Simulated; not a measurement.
**NaB+ (doublet): from Hartree-Fock to the top rungs at distance B1–Na2 = 5.325 Å, cc-pVQZ**


The runs use an electronic-structure code, Gaussian basis; cc-pVQZ, correlated electrons: outside noble gas.

To be run: UHF; CCSD(T) on ROHF; CCSD(T) on UHF; CCSDT on ROHF; CCSDT on UHF.

### 1 The geometry

The geometry derives from a PBE0/def2-TZVP stationary point (not a proven minimum). One bond is set to the value named and the two fragments are kept rigid. Outer-core shells of the metal stay frozen.

2 atoms, charge 1, spin multiplicity 2.

Atoms are counted from 1 here; the program's logs count them from 0.

No contacts short enough for the rule that draws bonds.

In the tables R marks a restricted open-shell determinant and U an unrestricted one; correlation energies count from the lowest restricted Hartree-Fock solution.

### 2 UHF

in.yaml reads:

```yaml
crystal:
  periodic: [false, false, false]
  atoms:
    - {symbol: B, position_ang: [0.000000, 0.000000, 0.000000]}
    - {symbol: Na, position_ang: [0.000000, 0.000000, 5.325000]}
basis:
  gaussian: {orbitals: cc-pVQZ}
total_charge: 1
magnetization: {spin_polarized: true, initial_magnetization: 1}
hamiltonian: {xc: hf}
output: {orbitals: {seedname: orbitals}}
```

Started as:

```bash
$ dft run in.yaml --threads 1 --pin off --events-out ev --progress --plain --max-ram 2393MiB
```

Log:

```text
Functional definition: HF
  name "HF"
  cite "Fock, Z. Phys. 61, 126 (1930) doi:10.1007/BF01340294"
  parent pbe
  exchange = exact_x
  correlation = 0
550 factors; their error is unknown
mean field evaluation 1: about -5066.5071 eV, gradient 5.8e0 eV
mean field evaluation 2: about -5066.7990 eV, gradient 1.4e0 eV
mean field evaluation 4: about -5066.8287 eV, gradient 1.5e-1 eV
mean field evaluation 8: about -5067.1327 eV, gradient 3.1e-2 eV
mean field evaluation 16: about -5067.1327 eV, gradient 3.3e-6 eV
mean field evaluation 32: about -5066.9732 eV, gradient 3.4e0 eV
mean field evaluation 64: about -5066.9902 eV, gradient 1.4e0 eV
mean field -5067.13266607 eV, -186.2136908523 hartree, gradient 3.0e-6 eV, S^2 0.760869; 3 other end points of the search recorded, 0 dependent functions left out
reference -5067.13266607 eV, -186.2136908523 hartree; 8, 7 occupied and 106, 107 virtual orbitals, 550 factors
Total energy: -5067.13266607 eV, -186.2136908523 hartree
```

Run time: 2.5 s. Hardware: 1 thread of Arm Neoverse V1, shared host.

From the report: ⟨S²⟩ of the determinant 0.761 (pure doublet: 0.75).

### 3 CCSD(T) on ROHF

in.yaml reads:

```yaml
crystal:
  periodic: [false, false, false]
  atoms:
    - {symbol: B, position_ang: [0.000000, 0.000000, 0.000000]}
    - {symbol: Na, position_ang: [0.000000, 0.000000, 5.325000]}
basis:
  gaussian: {orbitals: cc-pVQZ}
total_charge: 1
magnetization: {spin_polarized: false, initial_magnetization: 1}
correlation: {method: ccsd_t, electrons: outside_noble_gas}
```

Launched as before.

Log:

```text
Functional definition: HF
  name "HF"
  cite "Fock, Z. Phys. 61, 126 (1930) doi:10.1007/BF01340294"
  parent pbe
  exchange = exact_x
  correlation = 0
672 factors; integrals over basis functions are off by at most 5.2e-4 eV
mean field evaluation 1: about -5066.8109 eV, gradient 6.3e0 eV
mean field evaluation 2: about -5066.8111 eV, gradient 6.3e0 eV
mean field evaluation 4: about -5066.7851 eV, gradient 3.3e0 eV
mean field evaluation 8: about -5067.0274 eV, gradient 9.9e-4 eV
mean field evaluation 16: about -5066.8230 eV, gradient 1.7e0 eV
mean field evaluation 32: about -5067.0274 eV, gradient 5.0e-4 eV
mean field evaluation 64: about -5067.0273 eV, gradient 8.6e-2 eV
mean field evaluation 96: about -5066.8982 eV, gradient 5.1e-1 eV
mean field evaluation 128: about -5066.9070 eV, gradient 4.6e-3 eV
mean field evaluation 160: about -5066.9056 eV, gradient 2.0e-1 eV
mean field evaluation 192: about -5064.0920 eV, gradient 6.3e-3 eV
mean field -5067.02743104 eV, -186.2098235361 hartree, gradient 3.3e-6 eV, S^2 0.750000; 9 other end points of the search recorded, 0 dependent functions left out
mean field evaluation 224: about -5067.1264 eV, gradient 2.1e-1 eV
determinant -5067.02743104 eV, -186.2098235361 hartree, with singles and doubles -5069.02276000 eV, -186.2831505231 hartree
determinant -5066.90700467 eV, -186.2053979488 hartree, with singles and doubles -5068.91289272 eV, -186.2791129751 hartree
determinant -5064.09204708 eV, -186.1019501653 hartree, with singles and doubles -5065.13552956 eV, -186.1402974392 hartree
determinant -5067.02743104 eV, -186.2098235361 hartree, with singles and doubles -5068.93234926 eV, -186.2798279896 hartree
determinant -5066.90700467 eV, -186.2053979488 hartree, with singles and doubles -5068.82036869 eV, -186.2757127796 hartree
determinant -5064.09204708 eV, -186.1019501653 hartree, with singles and doubles -5065.44247256 eV, -186.1515773863 hartree
determinant -5067.02743104 eV, -186.2098235361 hartree, with singles and doubles -5068.93208227 eV, -186.2798181780 hartree
determinant -5066.90700467 eV, -186.2053979488 hartree, with singles and doubles -5068.82040427 eV, -186.2757140870 hartree
mean field evaluation 256: about -5067.0274 eV, gradient 2.2e-5 eV
6 core orbitals not correlated: weight in the atoms' cores, before any rotation towards them, 1.000 or more for the frozen orbitals, at most 0.000 for the correlated occupied ones
reference -5067.02743104 eV, -186.2098235361 hartree; 2, 1 occupied and 106, 107 virtual orbitals, 672 factors
second order -1.32357824 eV of doubles, -0.06558727 eV of singles
cycle   1  -1.90465468 eV  change   -3.4e-6 eV  update   3.1e-6
cycle   2  -1.90465602 eV  change   -1.3e-6 eV  update   1.8e-6
perturbative correction -0.04314221 eV, -0.0015854469 hartree
Total energy: -5068.97522927 eV, -186.2814038007 hartree
```

It took 38 s on 1 thread of Arm Neoverse V1, shared host; peak memory 0.77 GiB.

From the report: correlation -1.9478 eV; T1 0.025; largest double amplitude 0.08.

### 4 CCSD(T) on UHF

Changes to in.yaml since step 3:

```diff
@@ -8,3 +8,3 @@
 total_charge: 1
-magnetization: {spin_polarized: false, initial_magnetization: 1}
+magnetization: {spin_polarized: true, initial_magnetization: 1}
 correlation: {method: ccsd_t, electrons: outside_noble_gas}
```

Launched as before.

Log:

```text
Functional definition: HF
  name "HF"
  cite "Fock, Z. Phys. 61, 126 (1930) doi:10.1007/BF01340294"
  parent pbe
  exchange = exact_x
  correlation = 0
672 factors; integrals over basis functions are off by at most 5.2e-4 eV
mean field evaluation 1: about -5066.8105 eV, gradient 5.8e0 eV
mean field evaluation 2: about -5066.8108 eV, gradient 5.8e0 eV
mean field evaluation 4: about -5067.1285 eV, gradient 4.4e-1 eV
mean field evaluation 8: about -5067.1331 eV, gradient 1.4e-3 eV
mean field evaluation 16: about -5067.1329 eV, gradient 6.9e-2 eV
mean field evaluation 32: about -5067.0187 eV, gradient 8.8e-5 eV
mean field evaluation 64: about -5067.0187 eV, gradient 2.2e-4 eV
mean field evaluation 96: about -5064.1254 eV, gradient 1.6e0 eV
mean field evaluation 128: about -5067.0173 eV, gradient 1.1e-1 eV
mean field evaluation 160: about -5062.2513 eV, gradient 3.4e0 eV
mean field evaluation 192: about -5064.0986 eV, gradient 3.2e-1 eV
mean field evaluation 224: about -5061.9819 eV, gradient 4.6e-4 eV
mean field -5067.13305631 eV, -186.2137051933 hartree, gradient 5.5e-6 eV, S^2 0.760869; 11 other end points of the search recorded, 0 dependent functions left out
determinant -5067.13305631 eV, -186.2137051933 hartree, with singles and doubles -5069.01607551 eV, -186.2829048724 hartree
determinant -5067.01872932 eV, -186.2095037537 hartree, with singles and doubles -5068.90195677 eV, -186.2787110863 hartree
determinant -5064.09722067 eV, -186.1021402911 hartree, with singles and doubles -5065.12729553 eV, -186.1399948442 hartree
determinant -5067.13305631 eV, -186.2137051933 hartree, with singles and doubles -5068.93654217 eV, -186.2799820763 hartree
determinant -5067.01872932 eV, -186.2095037537 hartree, with singles and doubles -5068.82357565 eV, -186.2758306329 hartree
determinant -5064.09722067 eV, -186.1021402911 hartree, with singles and doubles -5065.42512309 eV, -186.1509398052 hartree
determinant -5067.13305631 eV, -186.2137051933 hartree, with singles and doubles -5068.93619841 eV, -186.2799694433 hartree
determinant -5067.01872932 eV, -186.2095037537 hartree, with singles and doubles -5068.82446580 eV, -186.2758633454 hartree
6 core orbitals not correlated: weight in the atoms' cores, before any rotation towards them, 1.000 or more for the frozen orbitals, at most 0.000 for the correlated occupied ones
reference -5067.13305631 eV, -186.2137051933 hartree; 2, 1 occupied and 106, 107 virtual orbitals, 672 factors
second order -1.27722545 eV of doubles, -0.00000000 eV of singles
cycle   1  -1.80314568 eV  change   -3.6e-6 eV  update   3.1e-6
cycle   2  -1.80314683 eV  change   -1.2e-6 eV  update   1.9e-6
perturbative correction -0.03954130 eV, -0.0014531160 hartree
Total energy: -5068.97574445 eV, -186.2814227332 hartree
```

Run time: 37 s. Hardware: 1 thread of Arm Neoverse V1, shared host; peak memory 0.78 GiB.

From the report: ⟨S²⟩ of the determinant 0.761 (pure doublet: 0.75); correlation -1.8427 eV; T1 0.016; largest double amplitude 0.09.

### 5 CCSDT on ROHF

Changes to in.yaml since step 4:

```diff
@@ -8,3 +8,3 @@
 total_charge: 1
-magnetization: {spin_polarized: true, initial_magnetization: 1}
-correlation: {method: ccsd_t, electrons: outside_noble_gas}
+magnetization: {spin_polarized: false, initial_magnetization: 1}
+correlation: {method: ccsdt, electrons: outside_noble_gas}
```

Launched as before.

Log:

```text
Functional definition: HF
  name "HF"
  cite "Fock, Z. Phys. 61, 126 (1930) doi:10.1007/BF01340294"
  parent pbe
  exchange = exact_x
  correlation = 0
1193 factors; integrals over basis functions are off by at most 2.1e-7 eV
mean field evaluation 1: about -5066.8109 eV, gradient 6.3e0 eV
mean field evaluation 2: about -5066.8111 eV, gradient 6.3e0 eV
mean field evaluation 4: about -5066.7854 eV, gradient 3.3e0 eV
mean field evaluation 8: about -5067.0274 eV, gradient 1.0e-3 eV
mean field evaluation 16: about -5066.8432 eV, gradient 1.6e0 eV
mean field evaluation 32: about -5067.0274 eV, gradient 1.6e-3 eV
mean field evaluation 64: about -5067.0273 eV, gradient 9.0e-2 eV
mean field evaluation 96: about -5066.9004 eV, gradient 5.1e-1 eV
mean field evaluation 128: about -5066.9070 eV, gradient 4.5e-3 eV
mean field evaluation 160: about -5066.9056 eV, gradient 3.0e-1 eV
mean field evaluation 192: about -5064.0920 eV, gradient 2.8e-4 eV
mean field -5067.02743114 eV, -186.2098235398 hartree, gradient 2.7e-6 eV, S^2 0.750000; 9 other end points of the search recorded, 0 dependent functions left out
mean field evaluation 224: about -5067.0764 eV, gradient 6.9e-1 eV
determinant -5067.02743114 eV, -186.2098235398 hartree, with singles and doubles -5069.02276587 eV, -186.2831507388 hartree
determinant -5066.90700482 eV, -186.2053979544 hartree, with singles and doubles -5068.91289881 eV, -186.2791131988 hartree
determinant -5064.09204706 eV, -186.1019501644 hartree, with singles and doubles -5065.13553637 eV, -186.1402976895 hartree
determinant -5067.02743114 eV, -186.2098235398 hartree, with singles and doubles -5068.93235183 eV, -186.2798280840 hartree
determinant -5066.90700482 eV, -186.2053979544 hartree, with singles and doubles -5068.82037211 eV, -186.2757129051 hartree
determinant -5064.09204706 eV, -186.1019501644 hartree, with singles and doubles -5065.44247332 eV, -186.1515774144 hartree
determinant -5067.02743114 eV, -186.2098235398 hartree, with singles and doubles -5068.93208444 eV, -186.2798182576 hartree
determinant -5066.90700482 eV, -186.2053979544 hartree, with singles and doubles -5068.82040689 eV, -186.2757141835 hartree
mean field evaluation 256: about -5067.0274 eV, gradient 3.0e-6 eV
6 core orbitals not correlated: weight in the atoms' cores, before any rotation towards them, 1.000 or more for the frozen orbitals, at most 0.000 for the correlated occupied ones
reference -5067.02743114 eV, -186.2098235398 hartree; 2, 1 occupied and 106, 107 virtual orbitals, 1193 factors
second order -1.32358481 eV of doubles, -0.06558730 eV of singles
cycle   1  -1.67946542 eV  change   -2.9e-1 eV  update   6.0e-2
cycle   2  -1.94775753 eV  change   -2.7e-1 eV  update   3.2e-2
cycle   3  -1.95037557 eV  change   -2.6e-3 eV  update   6.4e-3
cycle   4  -1.95836003 eV  change   -8.0e-3 eV  update   2.6e-3
cycle   5  -1.95987913 eV  change   -1.5e-3 eV  update   1.2e-3
cycle   6  -1.95881265 eV  change    1.1e-3 eV  update   6.5e-4
cycle   7  -1.95868278 eV  change    1.3e-4 eV  update   3.1e-4
cycle   8  -1.95891993 eV  change   -2.4e-4 eV  update   1.7e-4
cycle   9  -1.95897447 eV  change   -5.5e-5 eV  update   5.8e-5
cycle  10  -1.95894518 eV  change    2.9e-5 eV  update   3.0e-5
cycle  11  -1.95894942 eV  change   -4.2e-6 eV  update   1.5e-5
cycle  12  -1.95894972 eV  change   -3.0e-7 eV  update   9.9e-6
cycle  13  -1.95895102 eV  change   -1.3e-6 eV  update   7.0e-6
cycle  14  -1.95895216 eV  change   -1.1e-6 eV  update   6.6e-6
cycle  15  -1.95895272 eV  change   -5.5e-7 eV  update   4.5e-6
cycle  16  -1.95895280 eV  change   -8.7e-8 eV  update   1.9e-6
cycle  17  -1.95895284 eV  change   -3.5e-8 eV  update   6.7e-7
cycle  18  -1.95895283 eV  change    3.6e-9 eV  update   3.9e-7
cycle  19  -1.95895284 eV  change   -2.5e-9 eV  update   2.1e-7
Total energy: -5068.98638398 eV, -186.2818137287 hartree
```

It took 3.2 min on 1 thread of Arm Neoverse V1, shared host; peak memory 2.1 GiB.

From the report: correlation -1.9590 eV; T1 0.025; largest double amplitude 0.09.

### 6 CCSDT on UHF

Changes to in.yaml since step 5:

```diff
@@ -8,3 +8,3 @@
 total_charge: 1
-magnetization: {spin_polarized: false, initial_magnetization: 1}
+magnetization: {spin_polarized: true, initial_magnetization: 1}
 correlation: {method: ccsdt, electrons: outside_noble_gas}
```

Launched as before.

Log:

```text
Functional definition: HF
  name "HF"
  cite "Fock, Z. Phys. 61, 126 (1930) doi:10.1007/BF01340294"
  parent pbe
  exchange = exact_x
  correlation = 0
1193 factors; integrals over basis functions are off by at most 2.1e-7 eV
mean field evaluation 1: about -5066.8104 eV, gradient 5.8e0 eV
mean field evaluation 2: about -5066.8107 eV, gradient 5.8e0 eV
mean field evaluation 4: about -5067.1285 eV, gradient 4.4e-1 eV
mean field evaluation 8: about -5067.1331 eV, gradient 1.4e-3 eV
mean field evaluation 16: about -5067.1329 eV, gradient 6.9e-2 eV
mean field evaluation 32: about -5067.0187 eV, gradient 8.9e-5 eV
mean field evaluation 64: about -5067.0187 eV, gradient 2.5e-4 eV
mean field evaluation 96: about -5064.1286 eV, gradient 1.6e0 eV
mean field evaluation 128: about -5067.0144 eV, gradient 4.1e-1 eV
mean field evaluation 160: about -5062.9384 eV, gradient 3.4e0 eV
mean field evaluation 192: about -5064.0963 eV, gradient 2.8e-1 eV
mean field evaluation 224: about -5061.9819 eV, gradient 3.7e-3 eV
mean field -5067.13305648 eV, -186.2137051996 hartree, gradient 5.4e-6 eV, S^2 0.760869; 11 other end points of the search recorded, 0 dependent functions left out
determinant -5067.13305648 eV, -186.2137051996 hartree, with singles and doubles -5069.01608094 eV, -186.2829050721 hartree
determinant -5067.01872957 eV, -186.2095037629 hartree, with singles and doubles -5068.90196185 eV, -186.2787112729 hartree
determinant -5064.09722067 eV, -186.1021402912 hartree, with singles and doubles -5065.12730122 eV, -186.1399950531 hartree
determinant -5067.13305648 eV, -186.2137051996 hartree, with singles and doubles -5068.93654467 eV, -186.2799821680 hartree
determinant -5067.01872957 eV, -186.2095037629 hartree, with singles and doubles -5068.82358098 eV, -186.2758308288 hartree
determinant -5064.09722067 eV, -186.1021402912 hartree, with singles and doubles -5065.42512431 eV, -186.1509398498 hartree
determinant -5067.13305648 eV, -186.2137051996 hartree, with singles and doubles -5068.93620078 eV, -186.2799695303 hartree
determinant -5067.01872957 eV, -186.2095037629 hartree, with singles and doubles -5068.82446824 eV, -186.2758634351 hartree
6 core orbitals not correlated: weight in the atoms' cores, before any rotation towards them, 1.000 or more for the frozen orbitals, at most 0.000 for the correlated occupied ones
reference -5067.13305648 eV, -186.2137051996 hartree; 2, 1 occupied and 106, 107 virtual orbitals, 1193 factors
second order -1.27723189 eV of doubles, -0.00000000 eV of singles
cycle   1  -1.56476756 eV  change   -2.9e-1 eV  update   6.1e-2
cycle   2  -1.84423074 eV  change   -2.8e-1 eV  update   3.3e-2
cycle   3  -1.84585183 eV  change   -1.6e-3 eV  update   6.2e-3
cycle   4  -1.85409733 eV  change   -8.2e-3 eV  update   2.5e-3
cycle   5  -1.85490878 eV  change   -8.1e-4 eV  update   1.1e-3
cycle   6  -1.85377461 eV  change    1.1e-3 eV  update   6.6e-4
cycle   7  -1.85374332 eV  change    3.1e-5 eV  update   3.0e-4
cycle   8  -1.85397679 eV  change   -2.3e-4 eV  update   1.6e-4
cycle   9  -1.85404182 eV  change   -6.5e-5 eV  update   5.5e-5
cycle  10  -1.85400430 eV  change    3.8e-5 eV  update   2.9e-5
cycle  11  -1.85400834 eV  change   -4.0e-6 eV  update   1.5e-5
cycle  12  -1.85400902 eV  change   -6.8e-7 eV  update   8.4e-6
cycle  13  -1.85400994 eV  change   -9.3e-7 eV  update   7.2e-6
cycle  14  -1.85401186 eV  change   -1.9e-6 eV  update   5.4e-6
cycle  15  -1.85401271 eV  change   -8.5e-7 eV  update   4.6e-6
cycle  16  -1.85401290 eV  change   -1.9e-7 eV  update   2.5e-6
cycle  17  -1.85401295 eV  change   -5.1e-8 eV  update   9.0e-7
cycle  18  -1.85401292 eV  change    3.0e-8 eV  update   4.2e-7
cycle  19  -1.85401289 eV  change    2.8e-8 eV  update   2.7e-7
Total energy: -5068.98706937 eV, -186.2818389166 hartree
```

Wall time 3.2 min (1 thread of Arm Neoverse V1, shared host); peak memory 2.1 GiB.

From the report: ⟨S²⟩ of the determinant 0.761 (pure doublet: 0.75); correlation -1.8540 eV; T1 0.016; largest double amplitude 0.09.

### 7 The ladder

Rows without a time come out of other runs: HF, MP2 and CCSD of CCSD(T), CCSDT of CCSDT(Q), CASSCF and MRCISD of the multireference runs.

Differences are taken before rounding.

```tsv
method	energy from the lowest RHF (kJ/mol)	from RCCSD(T) (kJ/mol)	time
RHF	0.0	+187.9	
UHF	-10.2	+177.7	
RMP2	-134.0	+53.9	
UMP2	-133.4	+54.5	
RCCSD	-183.8	+4.2	
UCCSD	-184.2	+3.8	
RCCSD(T)	-187.9	0	38 s
UCCSD(T)	-188.0	0.0	37 s
RCCSDT	-189.0	-1.1	3.2 min
UCCSDT	-189.1	-1.1	3.2 min
```

### 8 Outcome

| quantity | value |
| --- | --- |
| correlation energy, RCCSD(T) | -1.9478 eV |
| RMP2 from RCCSD(T) | +53.9 kJ/mol |
| UMP2 from RCCSD(T) | +54.5 kJ/mol |
| RCCSD from RCCSD(T) | +4.2 kJ/mol |
| UCCSD(T) from RCCSD(T) | 0.0 kJ/mol |
| T1 diagnostic | 0.025 |

